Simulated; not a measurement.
**How well does each level of theory give the Born effective charge (magnitude) of rock-salt NaF?**

Reference value: 1.02 e (measured, temperature not stated, no zero-point or thermal correction; as tabulated in arXiv:2311.05107).

```
level (code)     value (e)  cell (Å³/atom)  difference (%)
---------------  ---------  --------------  --------------
LDA          1.00           11.41            -2.0
PBE          1.02           12.99             0.0
PBEsol       1.01           12.40            -1.0
r²SCAN       1.00           12.12            -2.0
```

With a margin of 3.0 % (twice that across the reference) picked here for doubts on the reference and the settings, and for temperature and zero-point motion, these levels can't be ranked. Within 10 %: LDA, PBE, PBEsol, r²SCAN.

The measured value isn't corrected to a static lattice, so vibrations enter the comparison.  Each level is taken at its own relaxed cell. Cutoffs differ between the levels. The program's density-functional and Hartree–Fock values are scalar-relativistic unless marked +SOC, with PAW data made under PBE.

Differences are worked out from the printed values.

The program is a code for electronic structure.
